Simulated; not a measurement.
**Formation enthalpy of some cubic alkali halides**

Method: PBE-D3(BJ) (PAW; the unnamed code). References are measured values at room or unstated temperature, uncorrected unless marked, so that the deviations hold thermal and zero-point effects besides the level's error.

Values in eV/atom.

```csv
solid,reference,PBE-D3(BJ),deviation (eV/atom)
rock-salt KI,-1.699,-1.522,+0.177
rock-salt RbCl,-2.26,-2.103,+0.157
rock-salt KCl,-2.263,-2.124,+0.139
rock-salt LiCl,-2.12,-1.986,+0.134
rock-salt NaI,-1.492,-1.310,+0.182
CsCl-type CsCl,-2.295,-2.112,+0.183
```

Over these 6 solids the mean deviation is +0.162 eV/atom, the mean absolute deviation 0.162 eV/atom (median 0.167 eV/atom), and the worst case CsCl-type CsCl at +0.183 eV/atom; the value is too high in 6 of 6 cases.

Spin–orbit coupling is left out, also for the solids with elements from indium on (rock-salt KI, rock-salt NaI, CsCl-type CsCl); its size isn't shown.

Formation is from the elements' reference phases, gases as molecules.

Differences are worked out from the printed values.

The solid named is at each level's own relaxed cell; a reference phase can be a single point on another level's cell. The unnamed code's density-functional and Hartree–Fock values are scalar-relativistic unless marked +SOC, with PAW data made under PBE.

Not in this set, of the alkali halides with a reference value in our tables and a result at some level: 3 for no value at PBE-D3(BJ) (not run, a failed fit, an unstable or unbound cell, or a value held back for tests); 3 for a doubt noted on the run at PBE-D3(BJ); 3 for a reference of another kind, counted apart. These can be a level's best or worst cases. At least 2 more with a reference value are held back for tests. Solids without a released value at any level aren't counted. Sums of energies from LAMMPS, tight-binding programs and other DFT programs aren't taken. Layered and molecular crystals are counted apart.

References as tabulated in Zhang et al. (2018), doi:10.1038/s41524-018-0065-z; NASA TM-4513; Wang et al. (2021), doi:10.1038/s41598-021-94550-5; Friedrich et al. (2018), arXiv:1811.08952.
